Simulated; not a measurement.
**AlBCl (doublet): the correlation ladder, cc-pVDZ**

How much of the correlation energy of AlBCl (doublet) does each wave-function method recover here?

Method: cc-pVDZ, core rule «outside noble gas», up to 11 orbitals frozen; program: unnamed code, Gaussian basis.

The runs, in order: UHF; CCSD(T) on ROHF; CCSD(T) on UHF; BCCD(T) on ROHF; CISD; CCSDT(Q) on ROHF; CCSDT(Q) on UHF; CASSCF and MRCISD+Q, 11 electrons in 11 orbitals; CASSCF and NEVPT2, 11 electrons in 11 orbitals.

28 further runs of the same task are left out: 7 for a known fault of the program, 6 that didn't finish, 15 set aside as unsound or not needed.

### 1 The geometry

The geometry is a PBE0/def2-TZVP stationary point (not a proven minimum) of the parent state, kept for this charge and spin.

3 atoms, charge 0, spin multiplicity 2.

Atoms are counted from 1 here; the program's logs count them from 0.

Bond lengths: Al1–B2 1.930 Å, B2–Cl3 1.700 Å. Angles: Al1–B2–Cl3 180.0°.

In the tables R marks a restricted open-shell determinant and U an unrestricted one; 'valence' is the active space of 11 electrons in 11 orbitals; energies count from the table's Hartree-Fock row.

### 2 UHF

File in.yaml:

```yaml
crystal:
  periodic: [false, false, false]
  atoms:
    - {symbol: Al, position_ang: [0.000000, 0.000000, 1.853400]}
    - {symbol: B, position_ang: [0.000000, 0.000000, -0.076600]}
    - {symbol: Cl, position_ang: [0.000000, 0.000000, -1.776800]}
basis:
  gaussian: {orbitals: cc-pVDZ}
magnetization: {spin_polarized: true, initial_magnetization: 1}
hamiltonian: {xc: hf}
output: {orbitals: {seedname: orbitals}}
```

Started as:

```sh
dft run in.yaml --threads 1 --pin off --events-out ev --progress --plain --max-ram 2393MiB
```

Output:

```text
Functional definition: HF
  name "HF"
  cite "Fock, Z. Phys. 61, 126 (1930) doi:10.1007/BF01340294"
  parent pbe
  exchange = exact_x
  correlation = 0
509 factors; integrals over basis functions are off by at most 9.5e-4 eV
mean field evaluation 1: about -19755.5288 eV, gradient 7.6e0 eV
mean field evaluation 2: about -19755.5679 eV, gradient 7.7e0 eV
mean field evaluation 4: about -19756.4002 eV, gradient 1.6e0 eV
mean field evaluation 8: about -19756.4702 eV, gradient 2.8e-1 eV
mean field evaluation 16: about -19756.5477 eV, gradient 4.7e-1 eV
mean field evaluation 32: about -19755.5675 eV, gradient 7.9e0 eV
mean field evaluation 64: about -19756.4741 eV, gradient 1.1e-5 eV
mean field evaluation 96: about -19755.8668 eV, gradient 1.2e0 eV
mean field evaluation 128: about -19756.3801 eV, gradient 2.3e0 eV
mean field evaluation 160: about -19755.2760 eV, gradient 2.1e-1 eV
mean field evaluation 192: about -19756.3475 eV, gradient 1.6e0 eV
mean field -19756.64000676 eV, -726.0431287170 hartree, gradient 1.8e-5 eV, S^2 1.333404; 7 other end points of the search recorded, 0 dependent functions left out
reference -19756.64000676 eV, -726.0431287170 hartree; 18, 17 occupied and 32, 33 virtual orbitals, 509 factors
Total energy: -19756.64000676 eV, -726.0431287170 hartree
```

It took 14 s on 1 thread of AMD EPYC, shared host.

From the report: ⟨S²⟩ of the determinant 1.333 (pure doublet: 0.75). The determinant is far from a pure spin state, so its energy mixes those of several spin states (harmless only where they are near-degenerate, as at dissociation).

### 3 CCSD(T) on ROHF

Edit in.yaml of step 2 so:

```diff
@@ -8,4 +8,4 @@
   gaussian: {orbitals: cc-pVDZ}
-magnetization: {spin_polarized: true, initial_magnetization: 1}
-hamiltonian: {xc: hf}
-output: {orbitals: {seedname: orbitals}}
+magnetization: {spin_polarized: false, initial_magnetization: 1}
+correlation: {method: ccsd_t, electrons: outside_noble_gas}
+output: {forces: true}
```

Same command.

Output:

```text
Functional definition: HF
  name "HF"
  cite "Fock, Z. Phys. 61, 126 (1930) doi:10.1007/BF01340294"
  parent pbe
  exchange = exact_x
  correlation = 0
509 factors; integrals over basis functions are off by at most 9.5e-4 eV
mean field evaluation 1: about -19755.5075 eV, gradient 1.0e1 eV
mean field evaluation 2: about -19755.5452 eV, gradient 1.0e1 eV
mean field evaluation 4: about -19756.3390 eV, gradient 2.1e0 eV
mean field evaluation 8: about -19756.3922 eV, gradient 1.5e-1 eV
mean field evaluation 16: about -19755.5074 eV, gradient 1.0e1 eV
mean field evaluation 32: about -19752.1946 eV, gradient 2.8e-1 eV
mean field evaluation 64: about -19754.9962 eV, gradient 2.2e-1 eV
mean field evaluation 96: about -19751.8306 eV, gradient 6.7e0 eV
mean field evaluation 128: about -19748.6631 eV, gradient 2.1e-1 eV
mean field evaluation 160: about -19756.3910 eV, gradient 3.3e-1 eV
mean field evaluation 192: about -19751.9692 eV, gradient 7.5e-3 eV
mean field evaluation 224: about -19752.1985 eV, gradient 3.2e-4 eV
mean field evaluation 256: about -19754.9646 eV, gradient 1.5e0 eV
mean field evaluation 288: about -19751.9692 eV, gradient 4.8e-3 eV
mean field evaluation 320: about -19754.9935 eV, gradient 7.8e-1 eV
mean field evaluation 352: about -19751.9692 eV, gradient 3.9e-2 eV
mean field -19756.39262944 eV, -726.0340377682 hartree, gradient 1.4e-6 eV, S^2 0.750000; 7 other end points of the search recorded, 0 dependent functions left out
mean field evaluation 384: about -19756.6389 eV, gradient 1.2e-1 eV
mean field evaluation 416: about -19756.6400 eV, gradient 1.9e-4 eV
mean field evaluation 448: about -19756.3475 eV, gradient 1.6e0 eV
mean field evaluation 480: about -19756.6390 eV, gradient 1.0e-1 eV
mean field evaluation 512: about -19756.4741 eV, gradient 3.0e-5 eV
mean field evaluation 544: about -19756.5596 eV, gradient 2.8e-2 eV
determinant -19756.39262944 eV, -726.0340377682 hartree, with singles and doubles -19763.93542726 eV, -726.3112304754 hartree
determinant -19755.00521998 eV, -725.9830514109 hartree, with singles and doubles -19762.60451096 eV, -726.2623202033 hartree
determinant -19752.19848306 eV, -725.8799057316 hartree, with singles and doubles -19760.25352254 eV, -726.1759229723 hartree
determinant -19756.37183553 eV, -726.0332736060 hartree, with singles and doubles -19763.93561961 eV, -726.3112375439 hartree
determinant -19756.37183553 eV, -726.0332736060 hartree, with singles and doubles -19763.93568269 eV, -726.3112398622 hartree
determinant -19756.39262944 eV, -726.0340377682 hartree, with singles and doubles -19763.93553007 eV, -726.3112342536 hartree
unrestricted determinant -19756.64000676 eV, -726.0431287170 hartree, S^2 1.3334
11 core orbitals not correlated: weight in the atoms' cores, before any rotation towards them, 1.000 or more for the frozen orbitals, at most 0.000 for the correlated occupied ones
reference -19756.39262944 eV, -726.0340377682 hartree; 7, 6 occupied and 32, 33 virtual orbitals, 509 factors
second order -6.47397193 eV of doubles, -0.04658206 eV of singles
cycle   1  -7.54289770 eV  change    2.9e-6 eV  update   2.5e-6
cycle   2  -7.54289561 eV  change    2.1e-6 eV  update   1.7e-6
cycle   3  -7.54289486 eV  change    7.5e-7 eV  update   9.4e-7
perturbative correction -0.23992646 eV, -0.0088171349 hartree
the calculation of the forces begins
Total energy: -19764.17545077 eV, -726.3200511764 hartree
Atom 0 at     0.000000     0.000000     1.853400 Å, force     0.000000     0.000000     3.616962 eV/Å
Atom 1 at     0.000000     0.000000    -0.076600 Å, force     0.000000    -0.000000    -2.917017 eV/Å
Atom 2 at     0.000000     0.000000    -1.776800 Å, force    -0.000000    -0.000000    -0.699946 eV/Å
Dipole moment:    -0.000000    -0.000000    -0.447630 e Å
```

Run time: 54 s. Hardware: 1 thread of AMD EPYC, shared host.

From the report: correlation -7.7828 eV; T1 0.021; largest double amplitude 0.09.

### 4 CCSD(T) on UHF

Edit in.yaml of step 3 so:

```diff
@@ -8,3 +8,3 @@
   gaussian: {orbitals: cc-pVDZ}
-magnetization: {spin_polarized: false, initial_magnetization: 1}
+magnetization: {spin_polarized: true, initial_magnetization: 1}
 correlation: {method: ccsd_t, electrons: outside_noble_gas}
```

The command is unchanged.

Output:

```text
Functional definition: HF
  name "HF"
  cite "Fock, Z. Phys. 61, 126 (1930) doi:10.1007/BF01340294"
  parent pbe
  exchange = exact_x
  correlation = 0
509 factors; integrals over basis functions are off by at most 9.5e-4 eV
mean field evaluation 1: about -19755.5288 eV, gradient 7.6e0 eV
mean field evaluation 2: about -19755.5679 eV, gradient 7.7e0 eV
mean field evaluation 4: about -19756.4002 eV, gradient 1.6e0 eV
mean field evaluation 8: about -19756.4702 eV, gradient 2.8e-1 eV
mean field evaluation 16: about -19756.5477 eV, gradient 4.7e-1 eV
mean field evaluation 32: about -19755.5675 eV, gradient 7.9e0 eV
mean field evaluation 64: about -19756.4735 eV, gradient 1.1e-1 eV
mean field evaluation 96: about -19756.4741 eV, gradient 5.2e-2 eV
mean field evaluation 128: about -19755.9617 eV, gradient 2.8e-2 eV
mean field evaluation 160: about -19756.3774 eV, gradient 1.4e0 eV
mean field evaluation 192: about -19756.4738 eV, gradient 4.7e-2 eV
mean field evaluation 224: about -19755.8524 eV, gradient 1.5e0 eV
mean field evaluation 256: about -19750.7657 eV, gradient 9.3e0 eV
mean field evaluation 288: about -19756.4185 eV, gradient 6.5e-1 eV
mean field evaluation 320: about -19754.1854 eV, gradient 7.0e0 eV
mean field evaluation 352: about -19755.1656 eV, gradient 1.2e0 eV
mean field evaluation 384: about -19755.2803 eV, gradient 1.6e0 eV
mean field evaluation 416: about -19755.9611 eV, gradient 8.3e-2 eV
mean field evaluation 448: about -19756.1427 eV, gradient 1.2e0 eV
mean field evaluation 480: about -19755.0639 eV, gradient 3.8e0 eV
mean field evaluation 512: about -19755.2805 eV, gradient 3.2e-2 eV
mean field evaluation 544: about -19754.6299 eV, gradient 2.3e0 eV
mean field evaluation 576: about -19754.9936 eV, gradient 1.8e-1 eV
mean field evaluation 608: about -19755.0353 eV, gradient 4.2e-1 eV
mean field evaluation 640: about -19751.9911 eV, gradient 8.4e0 eV
mean field evaluation 672: about -19756.4741 eV, gradient 7.2e-3 eV
mean field evaluation 704: about -19755.9088 eV, gradient 3.6e-1 eV
mean field evaluation 736: about -19755.0442 eV, gradient 6.8e-1 eV
mean field evaluation 768: about -19755.0041 eV, gradient 1.9e-1 eV
mean field evaluation 800: about -19754.9666 eV, gradient 3.6e-1 eV
mean field evaluation 832: about -19755.0746 eV, gradient 5.8e-1 eV
mean field evaluation 864: about -19754.9886 eV, gradient 2.3e-1 eV
mean field evaluation 896: about -19750.5273 eV, gradient 1.1e1 eV
mean field evaluation 928: about -19755.3562 eV, gradient 3.1e-4 eV
mean field -19756.64000676 eV, -726.0431287170 hartree, gradient 4.9e-6 eV, S^2 1.333403; 20 other end points of the search recorded, 0 dependent functions left out
determinant -19756.64000676 eV, -726.0431287170 hartree, with singles and doubles -19763.84508140 eV, -726.3079103262 hartree
determinant -19755.96177602 eV, -726.0182041970 hartree, with singles and doubles -19763.09835873 eV, -726.2804687742 hartree
determinant -19755.95721751 eV, -726.0180366746 hartree, with singles and doubles -19763.13240175 eV, -726.2817198320 hartree
determinant -19755.87094332 eV, -726.0148661566 hartree, with singles and doubles -19763.05072902 eV, -726.2787184147 hartree
determinant -19755.35619554 eV, -725.9959495248 hartree, with singles and doubles -19762.57633937 eV, -726.2612849163 hartree
determinant -19755.28046454 eV, -725.9931664619 hartree, with singles and doubles -19762.69645676 eV, -726.2656991492 hartree
determinant -19756.47411191 eV, -726.0370321937 hartree, with singles and doubles -19763.93738783 eV, -726.3113025247 hartree
11 core orbitals not correlated: weight in the atoms' cores, before any rotation towards them, 1.000 or more for the frozen orbitals, at most 0.000 for the correlated occupied ones
reference -19756.64000676 eV, -726.0431287170 hartree; 7, 6 occupied and 32, 33 virtual orbitals, 509 factors
second order -6.13958017 eV of doubles, -0.00000000 eV of singles
cycle   1  -7.21242259 eV  change   -7.3e-3 eV  update   1.2e-2
cycle   2  -7.22252042 eV  change   -1.0e-2 eV  update   1.2e-2
cycle   3  -7.24038891 eV  change   -1.8e-2 eV  update   9.5e-3
cycle   4  -7.25381945 eV  change   -1.3e-2 eV  update   6.8e-3
cycle   5  -7.27281823 eV  change   -1.9e-2 eV  update   3.7e-3
cycle   6  -7.27755240 eV  change   -4.7e-3 eV  update   1.8e-3
cycle   7  -7.27678870 eV  change    7.6e-4 eV  update   1.1e-3
cycle   8  -7.27637381 eV  change    4.1e-4 eV  update   6.1e-4
cycle   9  -7.27623692 eV  change    1.4e-4 eV  update   3.5e-4
cycle  10  -7.27612833 eV  change    1.1e-4 eV  update   1.7e-4
cycle  11  -7.27642250 eV  change   -2.9e-4 eV  update   9.7e-5
cycle  12  -7.27642680 eV  change   -4.3e-6 eV  update   4.6e-5
cycle  13  -7.27637138 eV  change    5.5e-5 eV  update   2.7e-5
cycle  14  -7.27634819 eV  change    2.3e-5 eV  update   1.5e-5
cycle  15  -7.27634362 eV  change    4.6e-6 eV  update   1.1e-5
cycle  16  -7.27636880 eV  change   -2.5e-5 eV  update   7.8e-6
cycle  17  -7.27637143 eV  change   -2.6e-6 eV  update   3.6e-6
cycle  18  -7.27636811 eV  change    3.3e-6 eV  update   2.3e-6
cycle  19  -7.27636772 eV  change    3.9e-7 eV  update   1.2e-6
cycle  20  -7.27636715 eV  change    5.8e-7 eV  update   7.1e-7
perturbative correction -0.24482624 eV, -0.0089971983 hartree
the calculation of the forces begins
WARN: the results are in doubt because the forces break the atoms' symmetry
Total energy: -19764.16120015 eV, -726.3195274758 hartree
Atom 0 at     0.000000     0.000000     1.853400 Å, force    -0.002234     0.000000     3.671087 eV/Å
Atom 1 at     0.000000     0.000000    -0.076600 Å, force     0.004770     0.000000    -2.977862 eV/Å
Atom 2 at     0.000000     0.000000    -1.776800 Å, force    -0.002536    -0.000000    -0.693225 eV/Å
Dipole moment:    -0.000079    -0.000000    -0.463096 e Å
In doubt: the forces break the atoms' symmetry
```

Wall time 96 s (1 thread of AMD EPYC, shared host).

From the report: ⟨S²⟩ of the determinant 1.333 (pure doublet: 0.75); correlation -7.5212 eV; T1 0.079; largest double amplitude 0.10. The determinant is far from a pure spin state, so its energy mixes those of several spin states (harmless only where they are near-degenerate, as at dissociation). The program marks this result as in doubt; its last lines say why.

### 5 BCCD(T) on ROHF

Edit in.yaml of step 4 so:

```diff
@@ -8,4 +8,3 @@
   gaussian: {orbitals: cc-pVDZ}
-magnetization: {spin_polarized: true, initial_magnetization: 1}
-correlation: {method: ccsd_t, electrons: outside_noble_gas}
-output: {forces: true}
+magnetization: {spin_polarized: false, initial_magnetization: 1}
+correlation: {method: bccd_t, electrons: outside_noble_gas}
```

The command is unchanged.

Output:

```text
Functional definition: HF
  name "HF"
  cite "Fock, Z. Phys. 61, 126 (1930) doi:10.1007/BF01340294"
  parent pbe
  exchange = exact_x
  correlation = 0
509 factors; integrals over basis functions are off by at most 9.5e-4 eV
mean field evaluation 1: about -19755.5075 eV, gradient 1.0e1 eV
mean field evaluation 2: about -19755.5452 eV, gradient 1.0e1 eV
mean field evaluation 4: about -19756.3390 eV, gradient 2.1e0 eV
mean field evaluation 8: about -19756.3922 eV, gradient 1.5e-1 eV
mean field evaluation 16: about -19755.5074 eV, gradient 1.0e1 eV
mean field evaluation 32: about -19752.1946 eV, gradient 2.8e-1 eV
mean field evaluation 64: about -19754.9962 eV, gradient 2.2e-1 eV
mean field evaluation 96: about -19751.8306 eV, gradient 6.7e0 eV
mean field evaluation 128: about -19748.6631 eV, gradient 2.1e-1 eV
mean field evaluation 160: about -19756.3910 eV, gradient 3.3e-1 eV
mean field evaluation 192: about -19751.9692 eV, gradient 7.5e-3 eV
mean field evaluation 224: about -19752.1985 eV, gradient 3.2e-4 eV
mean field evaluation 256: about -19754.9646 eV, gradient 1.5e0 eV
mean field evaluation 288: about -19751.9692 eV, gradient 4.8e-3 eV
mean field evaluation 320: about -19754.9935 eV, gradient 7.8e-1 eV
mean field evaluation 352: about -19751.9692 eV, gradient 3.9e-2 eV
mean field -19756.39262944 eV, -726.0340377682 hartree, gradient 1.4e-6 eV, S^2 0.750000; 7 other end points of the search recorded, 0 dependent functions left out
mean field evaluation 384: about -19756.6389 eV, gradient 1.2e-1 eV
mean field evaluation 416: about -19756.6400 eV, gradient 1.9e-4 eV
mean field evaluation 448: about -19756.3475 eV, gradient 1.6e0 eV
mean field evaluation 480: about -19756.6390 eV, gradient 1.0e-1 eV
mean field evaluation 512: about -19756.4741 eV, gradient 3.0e-5 eV
mean field evaluation 544: about -19756.5596 eV, gradient 2.8e-2 eV
determinant -19756.39262944 eV, -726.0340377682 hartree, with singles and doubles -19763.93542726 eV, -726.3112304754 hartree
determinant -19755.00521998 eV, -725.9830514109 hartree, with singles and doubles -19762.60451096 eV, -726.2623202033 hartree
determinant -19752.19848306 eV, -725.8799057316 hartree, with singles and doubles -19760.25352254 eV, -726.1759229723 hartree
determinant -19756.37183553 eV, -726.0332736060 hartree, with singles and doubles -19763.93561961 eV, -726.3112375439 hartree
determinant -19756.37183553 eV, -726.0332736060 hartree, with singles and doubles -19763.93568269 eV, -726.3112398622 hartree
determinant -19756.39262944 eV, -726.0340377682 hartree, with singles and doubles -19763.93553007 eV, -726.3112342536 hartree
unrestricted determinant -19756.64000676 eV, -726.0431287170 hartree, S^2 1.3334
11 core orbitals not correlated: weight in the atoms' cores, before any rotation towards them, 1.000 or more for the frozen orbitals, at most 0.000 for the correlated occupied ones
reference -19756.39262944 eV, -726.0340377682 hartree; 7, 6 occupied and 32, 33 virtual orbitals, 509 factors
second order -6.47397193 eV of doubles, -0.04658206 eV of singles
cycle   1  -7.53176823 eV  change    1.1e-2 eV  update   9.0e-3
cycle   2  -7.53036967 eV  change    1.4e-3 eV  update   2.0e-3
cycle   3  -7.52997318 eV  change    4.0e-4 eV  update   1.0e-3
cycle   4  -7.52928597 eV  change    6.9e-4 eV  update   3.9e-4
cycle   5  -7.52945210 eV  change   -1.7e-4 eV  update   2.0e-4
cycle   6  -7.52948997 eV  change   -3.8e-5 eV  update   7.4e-5
cycle   7  -7.52947858 eV  change    1.1e-5 eV  update   2.7e-5
cycle   8  -7.52947794 eV  change    6.4e-7 eV  update   1.2e-5
perturbative correction -0.25647985 eV, -0.0094254607 hartree
Total energy: -19764.17858724 eV, -726.3201664395 hartree
```

Wall time 41 s (1 thread of AMD EPYC, shared host).

From the report: correlation -7.7860 eV; largest double amplitude 0.10.

### 6 CISD

Edit in.yaml of step 5 so:

```diff
@@ -9,2 +9,2 @@
 magnetization: {spin_polarized: false, initial_magnetization: 1}
-correlation: {method: bccd_t, electrons: outside_noble_gas}
+correlation: {active_space: {ras: {orbitals: [6, 1, 32], electrons: 13, max_holes: 2, max_particles: 2}, fixed_orbitals: true}}
```

Same command.

Output:

```text
Functional definition: HF
  name "HF"
  cite "Fock, Z. Phys. 61, 126 (1930) doi:10.1007/BF01340294"
  parent pbe
  exchange = exact_x
  correlation = 0
509 factors; integrals over basis functions are off by at most 9.5e-4 eV
mean field evaluation 1: about -19755.5075 eV, gradient 1.0e1 eV
mean field evaluation 2: about -19755.5452 eV, gradient 1.0e1 eV
mean field evaluation 4: about -19756.3390 eV, gradient 2.1e0 eV
mean field evaluation 8: about -19756.3922 eV, gradient 1.5e-1 eV
mean field evaluation 16: about -19744.7191 eV, gradient 2.3e1 eV
mean field evaluation 32: about -19752.1985 eV, gradient 2.6e-6 eV
mean field evaluation 64: about -19755.0052 eV, gradient 2.9e-6 eV
mean field evaluation 96: about -19756.3844 eV, gradient 6.3e-1 eV
mean field -19756.39262944 eV, -726.0340377682 hartree, gradient 1.4e-6 eV, S^2 0.750000; 7 other end points of the search recorded, 0 dependent functions left out
reference -19756.39262944 eV, -726.0340377682 hartree; 18, 17 occupied and 32, 33 virtual orbitals, 509 factors
state -19763.13128165 eV, -726.2816786691 hartree
Total energy: -19763.13128165 eV, -726.2816786691 hartree
```

Wall time 22 s (1 thread of AMD EPYC, shared host).

From the report: 25,939 determinants.

[end of part 1 of 2]
